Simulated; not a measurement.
According to plane-wave PAW PBEsol, SiC in the 4H polytype structure (P6_3mc) relaxes to a = 3.078 Å, c = 10.076 Å. Si on 2b has 4 nearest neighbours from 1.89 Å (tetrahedral); Si on 2a has 4 nearest neighbours from 1.88 Å (tetrahedral); C on 2b has 4 nearest neighbours from 1.88 Å (tetrahedral); C on 2a has 4 nearest neighbours from 1.89 Å (tetrahedral). Against the elements it lies at -0.26 eV/atom, with no fitted shifts.

The Kohn–Sham gap is 2.12 eV (indirect). The valence maximum lies at Γ and the conduction minimum at M (3 equivalent valleys). The screened hybrid HSE06 puts the gap at 3.14 eV. The electron mass is 0.28, 0.31, 0.56 mₑ (principal values).

The bulk modulus is 222 GPa. The relaxed-ion elastic constants in GPa are C11 = 497, C12 = 114, C13 = 58.7, C33 = 545, C44 = 157. The elastic constants imply a Debye temperature near 1140 K. Perturbation theory gives ε∞ = 7.09 (xx = yy), 7.40 (zz). Born charges are Si +2.68 to +2.78, C -2.73 e.

Measured, for comparison: gap (eV) 3.26 [temperature not stated; as given in Daiki Deguchi, Kazunori Sato, Hiori Kino et al., Japanese Journal of Applied Physics (2016), arXiv:1512.06930] against 2.12; HSE06 3.14. The calculation is for a static lattice.

The PBEsol relaxation kept the symmetry of its start. The references are the lowest solids computed at this level, not always the standard phases.

Potentials: the earlier of the program's two PAW sets. The files were generated under PBE; for other functionals the program regenerates the frozen cores, and for LDA and PBEsol the local potential too.
